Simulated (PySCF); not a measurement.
# HCl: electronic structure in real space, part 2 of 4

For HCl, the scripts below pull one bond apart with RHF, UHF and CASSCF, see where an electron leaves and enters, analyse its density (charges, bond critical points, surface potential), compute its lowest excited states and localise its valence orbitals.

PySCF 2.14.0; Gaussian basis, gas phase. The steps go on from the part before.

## Step 4: Removing and adding an electron (B3LYP/def2-svpd)

File input.py:

```python
import numpy as np
from pyscf import gto, scf, dft
from pyscf.scf import atom_ks, atom_hf
from scipy.linalg import block_diag

def solve(mol, dm0=None, hcore=None):
    mf = (dft.UKS if mol.spin else dft.RKS)(mol, xc='b3lyp')
    mf.grids.level = 3
    mf = mf.density_fit(auxbasis='def2-universal-jkfit')
    mf.conv_tol, mf.max_cycle = 1e-8, 80
    if hcore is not None:
        mf.get_hcore = lambda *args: hcore
    mf.kernel(dm0)
    if not mf.converged:
        mf = mf.newton().run(mf.mo_coeff, mf.mo_occ, max_cycle=30)
    assert mf.converged, 'SCF not converged'
    return mf

mol = gto.M(atom='''
Cl     0.07095     0.00000     0.00000
H     -1.20607     0.00000     0.00000
''', basis='def2-svpd', charge=0, spin=0, verbose=4)
mf = solve(mol)
out = dict(e0=mf.e_tot, dm0=mf.make_rdm1(), c=mf.mo_coeff, occ=mf.mo_occ, eps=mf.mo_energy)
for name, dq, spin in [('cation', 1, 1), ('anion', -1, 1)]:
    ion = mol.copy().set(charge=mol.charge + dq, spin=spin).build()
    mi = solve(ion)
    if spin and dq > 0 and mol.nao < 130:
        c, _, stable, _ = mi.stability(return_status=True)
        if not stable:
            mi = solve(ion, mi.make_rdm1(c, mi.mo_occ))
    print(name, 'vertical energy change / eV', (mi.e_tot - mf.e_tot) * 27.211386)
    out.update({'e_' + name: mi.e_tot, 'dm_' + name: mi.make_rdm1(), 's2_' + name: mi.spin_square()[0], 'eps_' + name: mi.mo_energy, 'occ_' + name: mi.mo_occ})
# spherically averaged free atoms, for the promolecule
atm = atom_ks.get_atm_nrks(mol, xc='b3lyp')
pro = block_diag(*[(atm[a[0]][2] * atm[a[0]][3]) @ atm[a[0]][2].T for a in mol._atom])
np.savez('result.npz', pro=pro, **out)
```

Started as:

```
> OMP_NUM_THREADS=1 python input.py
```

Log:

```text
[ENV] PYSCF_TMPDIR <dir>
[ENV] PYSCF_MAX_MEMORY 1650
[INPUT] verbose = 4
[INPUT] num. atoms = 2
[INPUT] num. electrons = 18
[INPUT] charge = 0
[INPUT] spin (= nelec alpha-beta = 2S) = 0
[INPUT] symmetry False subgroup None
[INPUT] Mole.unit = angstrom
[INPUT] Symbol           X                Y                Z      unit          X                Y                Z       unit  Magmom
[INPUT]  1 Cl     0.070950000000   0.000000000000   0.000000000000 AA    0.134076068538   0.000000000000   0.000000000000 Bohr   0.0
[INPUT]  2 H     -1.206070000000   0.000000000000   0.000000000000 AA   -2.279141987054   0.000000000000   0.000000000000 Bohr   0.0

nuclear repulsion = 7.04453539148956
number of shells = 15
number of NR pGTOs = 55
number of NR cGTOs = 35
basis = def2-svpd
ecp = {}

******** <class 'pyscf.df.df_jk.DFRKS'> ********
method = DFRKS
initial guess = minao
damping factor = 0
level_shift factor = 0
DIIS = <class 'pyscf.scf.diis.CDIIS'>
diis_start_cycle = 1
diis_space = 8
diis_damp = 0
SCF conv_tol = 1e-08
SCF conv_tol_grad = None
SCF max_cycles = 80
direct_scf = False
XC library pyscf.dft.libxc version 7.0.0
    S. Lehtola, C. Steigemann, M. J.T. Oliveira, and M. A.L. Marques.,  SoftwareX 7, 1–5 (2018)
XC functionals = b3lyp
    P. J. Stephens, F. J. Devlin, C. F. Chabalowski, and M. J. Frisch.,  J. Phys. Chem. 98, 11623 (1994)
radial grids:
    Treutler-Ahlrichs [JCP 102, 346 (1995); DOI:10.1063/1.469408] (M4) radial grids

becke partition: Becke, JCP 88, 2547 (1988); DOI:10.1063/1.454033
pruning grids: <function nwchem_prune at 0x7d4b07a6b600>
grids dens level: 3
symmetrized grids: False
atomic radii adjust function: <function treutler_atomic_radii_adjust at 0x7d4b07a6bba0>
small_rho_cutoff = 0
Set gradient conv threshold to 0.0001
Initial guess from minao.
tot grids = 28688
******** <class 'pyscf.df.df.DF'> ********
auxbasis = def2-universal-jkfit
init E= -460.630119684873
[... the frontier-level lines of each cycle are left out ...]
cycle= 1 E= -460.672852959385  delta_E= -0.0427  |g|= 0.173  |ddm|= 0.997
cycle= 2 E= -460.673203328959  delta_E= -0.00035  |g|= 0.184  |ddm|= 0.391
cycle= 3 E= -460.683020311609  delta_E= -0.00982  |g|= 0.006  |ddm|= 0.203
cycle= 4 E= -460.68302817191  delta_E= -7.86e-06  |g|= 0.00151  |ddm|= 0.00686
cycle= 5 E= -460.683028800061  delta_E= -6.28e-07  |g|= 0.000424  |ddm|= 0.00166
cycle= 6 E= -460.683028851724  delta_E= -5.17e-08  |g|= 1.69e-05  |ddm|= 0.000447
cycle= 7 E= -460.683028851844  delta_E= -1.19e-10  |g|= 5.88e-07  |ddm|= 2.14e-05
Extra cycle  E= -460.683028851844  delta_E= -1.71e-13  |g|= 4.34e-07  |ddm|= 1.36e-06
converged SCF energy = -460.683028851844

******** <class 'pyscf.df.df_jk.DFUKS'> ********
method = DFUKS
initial guess = minao
damping factor = 0
level_shift factor = 0
DIIS = <class 'pyscf.scf.diis.CDIIS'>
diis_start_cycle = 1
diis_space = 8
diis_damp = 0
SCF conv_tol = 1e-08
SCF conv_tol_grad = None
SCF max_cycles = 80
direct_scf = False
number electrons alpha = 9  beta = 8
XC library pyscf.dft.libxc version 7.0.0
    S. Lehtola, C. Steigemann, M. J.T. Oliveira, and M. A.L. Marques.,  SoftwareX 7, 1–5 (2018)
XC functionals = b3lyp
    P. J. Stephens, F. J. Devlin, C. F. Chabalowski, and M. J. Frisch.,  J. Phys. Chem. 98, 11623 (1994)
radial grids:
    Treutler-Ahlrichs [JCP 102, 346 (1995); DOI:10.1063/1.469408] (M4) radial grids

becke partition: Becke, JCP 88, 2547 (1988); DOI:10.1063/1.454033
pruning grids: <function nwchem_prune at 0x7d4b07a6b600>
grids dens level: 3
symmetrized grids: False
atomic radii adjust function: <function treutler_atomic_radii_adjust at 0x7d4b07a6bba0>
small_rho_cutoff = 0
Set gradient conv threshold to 0.0001
tot grids = 28688
******** <class 'pyscf.df.df.DF'> ********
auxbasis = def2-universal-jkfit
init E= -460.630119684873



cycle= 1 E= -460.181175239103  delta_E= 0.449  |g|= 0.202  |ddm|= 0.91
cycle= 2 E= -460.203402081228  delta_E= -0.0222  |g|= 0.115  |ddm|= 0.418
cycle= 3 E= -460.209656674074  delta_E= -0.00625  |g|= 0.00758  |ddm|= 0.165
cycle= 4 E= -460.209689132455  delta_E= -3.25e-05  |g|= 0.00373  |ddm|= 0.012
cycle= 5 E= -460.209698025903  delta_E= -8.89e-06  |g|= 0.00104  |ddm|= 0.00516
cycle= 6 E= -460.209698766105  delta_E= -7.4e-07  |g|= 0.000123  |ddm|= 0.0012
cycle= 7 E= -460.209698786614  delta_E= -2.05e-08  |g|= 2.99e-05  |ddm|= 0.000264
cycle= 8 E= -460.209698788052  delta_E= -1.44e-09  |g|= 4.9e-06  |ddm|= 7.41e-05
Extra cycle  E= -460.209698788094  delta_E= -4.18e-11  |g|= 2.11e-06  |ddm|= 1.02e-05
converged SCF energy = -460.209698788094  <S^2> = 0.75265846  2S+1 = 2.0026567
uhf_internal: lowest eigs of H = [1.35207617e-06 2.86739792e-01 6.08332327e-01]
<class 'pyscf.df.df_jk.DFUKS'> wavefunction is stable in the internal stability analysis
cation vertical energy change / eV 12.879967070111602

******** <class 'pyscf.df.df_jk.DFUKS'> ********
method = DFUKS
initial guess = minao
damping factor = 0
level_shift factor = 0
DIIS = <class 'pyscf.scf.diis.CDIIS'>
diis_start_cycle = 1
diis_space = 8
diis_damp = 0
SCF conv_tol = 1e-08
SCF conv_tol_grad = None
SCF max_cycles = 80
direct_scf = False
number electrons alpha = 10  beta = 9
XC library pyscf.dft.libxc version 7.0.0
    S. Lehtola, C. Steigemann, M. J.T. Oliveira, and M. A.L. Marques.,  SoftwareX 7, 1–5 (2018)
XC functionals = b3lyp
    P. J. Stephens, F. J. Devlin, C. F. Chabalowski, and M. J. Frisch.,  J. Phys. Chem. 98, 11623 (1994)
radial grids:
    Treutler-Ahlrichs [JCP 102, 346 (1995); DOI:10.1063/1.469408] (M4) radial grids

becke partition: Becke, JCP 88, 2547 (1988); DOI:10.1063/1.454033
pruning grids: <function nwchem_prune at 0x7d4b07a6b600>
grids dens level: 3
symmetrized grids: False
atomic radii adjust function: <function treutler_atomic_radii_adjust at 0x7d4b07a6bba0>
small_rho_cutoff = 0
Set gradient conv threshold to 0.0001
tot grids = 28688
******** <class 'pyscf.df.df.DF'> ********
auxbasis = def2-universal-jkfit
init E= -460.630119684873


cycle= 1 E= -460.592594954855  delta_E= 0.0375  |g|= 0.185  |ddm|= 1.64
cycle= 2 E= -460.591904269025  delta_E= 0.000691  |g|= 0.248  |ddm|= 3.31
cycle= 3 E= -460.627781499107  delta_E= -0.0359  |g|= 0.0206  |ddm|= 0.689
cycle= 4 E= -460.62829764099  delta_E= -0.000516  |g|= 0.00878  |ddm|= 0.293
cycle= 5 E= -460.628408469272  delta_E= -0.000111  |g|= 0.00376  |ddm|= 0.186
cycle= 6 E= -460.628445027739  delta_E= -3.66e-05  |g|= 0.000896  |ddm|= 0.129
cycle= 7 E= -460.62844956959  delta_E= -4.54e-06  |g|= 0.000197  |ddm|= 0.0641
cycle= 8 E= -460.628449681972  delta_E= -1.12e-07  |g|= 3.18e-05  |ddm|= 0.00788
cycle= 9 E= -460.628449686781  delta_E= -4.81e-09  |g|= 7.15e-06  |ddm|= 0.00173
Extra cycle  E= -460.628449686832  delta_E= -5.14e-11  |g|= 5.07e-06  |ddm|= 9.11e-05
converged SCF energy = -460.628449686832  <S^2> = 0.75044107  2S+1 = 2.000441
anion vertical energy change / eV 1.4851747266946105
Spherically averaged atomic KS for {'H', 'Cl'}

******** <class 'pyscf.scf.atom_ks.AtomSphAverageRKS'> ********
method = AtomSphAverageRKS
initial guess = vsap
damping factor = 0
level_shift factor = 0
diis_start_cycle = 1
diis_space = 12
SCF conv_tol = 1e-09
SCF conv_tol_grad = None
SCF max_cycles = 50
direct_scf = True
direct_scf_tol = 1e-13
XC library pyscf.dft.libxc version 7.0.0
    S. Lehtola, C. Steigemann, M. J.T. Oliveira, and M. A.L. Marques.,  SoftwareX 7, 1–5 (2018)
XC functionals = b3lyp
    P. J. Stephens, F. J. Devlin, C. F. Chabalowski, and M. J. Frisch.,  J. Phys. Chem. 98, 11623 (1994)
radial grids:
    Treutler-Ahlrichs [JCP 102, 346 (1995); DOI:10.1063/1.469408] (M4) radial grids

becke partition: Becke, JCP 88, 2547 (1988); DOI:10.1063/1.454033
pruning grids: <function nwchem_prune at 0x7d4b07a6b600>
grids dens level: 3
symmetrized grids: False
atomic radii adjust function: <function treutler_atomic_radii_adjust at 0x7d4b07a6bba0>
User specified grid scheme (100, 434)
small_rho_cutoff = 0
Set gradient conv threshold to 3.16228e-05
tot grids = 23744
init E= -452.923000945228
cycle= 1 E= -452.924902597898  delta_E= -0.0019  |g|=    0  |ddm|= 0.189
cycle= 2 E= -452.92529271802  delta_E= -0.00039  |g|=    0  |ddm|= 0.123
cycle= 3 E= -452.925709931332  delta_E= -0.000417  |g|=    0  |ddm|= 0.0606
cycle= 4 E= -452.925717597119  delta_E= -7.67e-06  |g|=    0  |ddm|= 0.0169
cycle= 5 E= -452.925725752698  delta_E= -8.16e-06  |g|=    0  |ddm|= 0.00848
cycle= 6 E= -452.925725898932  delta_E= -1.46e-07  |g|=    0  |ddm|= 0.00234
cycle= 7 E= -452.925726054165  delta_E= -1.55e-07  |g|=    0  |ddm|= 0.00117
cycle= 8 E= -452.925726056951  delta_E= -2.79e-09  |g|=    0  |ddm|= 0.000323
cycle= 9 E= -452.925726059971  delta_E= -3.02e-09  |g|=    0  |ddm|= 0.000119
cycle= 10 E= -452.925726059935  delta_E= 3.65e-11  |g|=    0  |ddm|= 3.96e-05
Extra cycle  E= -452.925726059975  delta_E= -4.04e-11  |g|=    0  |ddm|= 3.88e-05
Atomic HF for atom  Cl  converged. SCF energy = -452.925726059975

******** <class 'pyscf.scf.atom_ks.AtomSphAverageRKS'> ********
method = AtomSphAverageRKS
initial guess = vsap
damping factor = 0
level_shift factor = 0
diis_start_cycle = 1
diis_space = 12
SCF conv_tol = 1e-09
SCF conv_tol_grad = None
SCF max_cycles = 50
direct_scf = True
direct_scf_tol = 1e-13
XC library pyscf.dft.libxc version 7.0.0
    S. Lehtola, C. Steigemann, M. J.T. Oliveira, and M. A.L. Marques.,  SoftwareX 7, 1–5 (2018)
XC functionals = b3lyp
    P. J. Stephens, F. J. Devlin, C. F. Chabalowski, and M. J. Frisch.,  J. Phys. Chem. 98, 11623 (1994)
radial grids:
    Treutler-Ahlrichs [JCP 102, 346 (1995); DOI:10.1063/1.469408] (M4) radial grids

becke partition: Becke, JCP 88, 2547 (1988); DOI:10.1063/1.454033
pruning grids: <function nwchem_prune at 0x7d4b07a6b600>
grids dens level: 3
symmetrized grids: False
atomic radii adjust function: <function treutler_atomic_radii_adjust at 0x7d4b07a6bba0>
User specified grid scheme (100, 434)
small_rho_cutoff = 0
Set gradient conv threshold to 3.16228e-05
tot grids = 26240
init E= 6.60727448651662
cycle= 1 E= 6.59879150067024  delta_E= -0.00848  |g|=    0  |ddm|= 0.231
cycle= 2 E= 6.59870520628662  delta_E= -8.63e-05  |g|=    0  |ddm|= 0.0232
cycle= 3 E= 6.59870408899074  delta_E= -1.12e-06  |g|=    0  |ddm|= 0.00264
cycle= 4 E= 6.59870407479674  delta_E= -1.42e-08  |g|=    0  |ddm|= 0.000298
cycle= 5 E= 6.59870407461602  delta_E= -1.81e-10  |g|=    0  |ddm|= 3.36e-05
Extra cycle  E= 6.59870407461372  delta_E= -2.3e-12  |g|=    0  |ddm|= 3.79e-06
Atomic HF for atom  H  converged. SCF energy = 6.59870407461372
```

Wall time 3.6 s (1 thread of Intel Xeon 6975P-C (Granite Rapids), shared host); peak memory 0.19 GiB.

The free atoms at the end serve only for the promolecule density; their printed energies are not used.

(Continued in part 3 of 4.)
